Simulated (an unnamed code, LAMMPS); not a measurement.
## Ladder of methods for the elastic constant C44 of fcc Ir

Reference value: 262 GPa (measured, temperature not stated, not corrected to a static lattice; as tabulated in Mehl and Papaconstantopoulos (1996), arXiv:mtrl-th/9602003).

```tsv
level (code)	value (GPa)	cell (Å³/atom)	difference (%)
Lennard-Jones jacobson2022 (LAMMPS)	508	14.04	+94
LDA (unnamed code)	292	13.84	+11.5
PBE (unnamed code)	256	14.50	-2.3
r²SCAN (unnamed code)	277	14.20	+5.7
HSE06 (unnamed code)	280	13.99	+6.9
```

The reference's temperature isn't stated, so close values are not ranked against it.

The reference isn't brought to a static lattice, while the calculations are for one, so the differences are not the levels' errors alone. A static lattice is as a rule stiffer than a warm one, by over a tenth in soft solids.  Density-functional levels without +SOC have no spin–orbit coupling. HSE06: hybrids on metals are sensitive to the k mesh. Each level is taken at its own relaxed cell. Cutoffs and k meshes differ between the levels. The unnamed code's density-functional and Hartree–Fock values are scalar-relativistic unless marked +SOC, with PAW data made under PBE.

The Lennard-Jones potential is fitted to the metal's lattice constant and cohesive energy, not to its elastic constants: C44 lies outside the fit and comes out far too high.

Differences are worked out from the printed values.

The unnamed code is a program for electronic structure.
